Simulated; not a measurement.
## Computed properties of Ga₂O₃

Ga2O3:
```
Ga2O3
1.0
    6.12712     1.51948     0.00000
   -6.12712     1.51948     0.00000
   -1.38602     0.00000     5.64005
Ga O
4 6
Direct
  0.34129   0.65871   0.68554
  0.65871   0.34129   0.31446
  0.90948   0.09052   0.20519
  0.09052   0.90948   0.79481
  0.50375   0.49625   0.74380
  0.49625   0.50375   0.25620
  0.82667   0.17333   0.43648
  0.17333   0.82667   0.56352
  0.16420   0.83580   0.10913
  0.83580   0.16420   0.89087
```

Space group C2/m (No. 12); conventional cell a = 12.2542 Å, b = 3.0390 Å, c = 5.8079 Å, α = γ = 90.00°, β = 103.81°.

Method: r²SCAN (plane waves, PAW). The cell and atoms are relaxed at this level. Other levels are named where they apply.

**Cell and energy**

```
Item                                                          Result
-----------------------------------------------------  -------------
Volume per atom                                             10.50 Å³
Density                                                   5.93 g/cm³
Formation energy from the elements (no fitted shifts)  -2.06 eV/atom
```

**Electronic structure**

```
Item                                                                                                                                                   Result
------------------------------------------------  -----------------------------------------------------------------------------------------------------------
Band gap                                                                                                                                   3.03 eV (indirect)
Valence-band maximum                              on the M2–D line, 19 % of the way from M2 (k = 0.448, 0.458, -0.500 in fractions of the reciprocal vectors)
Conduction-band minimum                                                                                                                                  at Γ
Smallest direct gap on the standard path                                                                                                              3.07 eV
Electron effective mass                                                                                                                   0.26 mₑ (isotropic)
Electron effective mass with spin–orbit coupling                                                                                          0.26 mₑ (isotropic)
Hole effective mass                                                                                                       3.1, 3.7, 4.6 mₑ (principal values)
Hole effective mass with spin–orbit coupling                                                                              3.1, 3.7, 4.6 mₑ (principal values)
HSE06 gap on the r²SCAN cell                                                                                                                          4.19 eV
Gap with spin–orbit coupling                                                                                                                          3.04 eV
```

**Mechanics**

```
Quantity                                                                                                                                                                                     Result
--------------------------------------------  -----------------------------------------------------------------------------------------------------------------------------------------------------
Bulk modulus (Birch–Murnaghan fit)                                                                                                                                                        1780 kbar
Pressure derivative B′                                                                                                                                                                          3.1
Elastic constants (relaxed ions, GPa)         C11 = 245, C22 = 355, C33 = 356, C12 = 126, C13 = 137, C23 = 83.8, C44 = 55.3, C55 = 74.4, C66 = 99.2, C15 = -19.1, C25 = 13.4, C35 = 8.9, C46 = 19.1
Mechanical stability                                                                                                                                         stable (all eigenvalues of C positive)
Hill bulk and shear moduli                                                                                                                                                         182 and 80.0 GPa
Young's modulus                                                                                                                                                                             209 GPa
Poisson's ratio                                                                                                                                                                                0.31
Debye temperature from the elastic constants                                                                                                                                                  558 K
```

**Dielectric response**

```
Property                                                                                  Value
--------------------------------------------------------  -------------------------------------
Electronic dielectric constant ε∞ (DFPT)                        3.69 (xx), 3.81 (yy), 3.79 (zz)
Static dielectric constant ε0 (ions relaxed, cell fixed)        10.2 (xx), 10.4 (yy), 12.2 (zz)
Born charges (a third of the trace)                       Ga +2.90 to +3.27, O -2.17 to -1.98 e
```

**Phonons**

```
Property                                                            Result
--------------------------------------------------  ----------------------
Highest zone-centre frequency (without LO–TO term)               22.79 THz
Zone-centre stability                               no imaginary mode at Γ
```

**Charges**

```
Quantity                                       Value
-------------  -------------------------------------
Bader charges  Ga +1.95 to +2.03, O -1.33 to -1.32 e
```

Measured values beside these (the calculation is for a static lattice, so differences also hold thermal and zero-point effects unless the basis says static lattice):

| quantity | measured | r²SCAN | basis and source |
|---|---|---|---|
| gap (eV) | 4.85 | 3.03 (3.04 with spin–orbit coupling); HSE06 4.19 | ARPES, indirect, as cited; room temperature; as given in Kelsey A. Mengle, Guangsha Shi, Dylan Bayerl et al., Applied Physics Letters (2016), arXiv:1902.02681 |

The r²SCAN relaxation kept the symmetry of its start. The references are the lowest solids computed at this level, not always the standard phases (solids in place of the gases). Scalar-relativistic: spin–orbit coupling is off unless named, which matters more the heavier the elements.

Potentials: the earlier of the program's two PAW sets. The files were generated under PBE; for other functionals the program regenerates the frozen cores, and for LDA and PBEsol the local potential too.
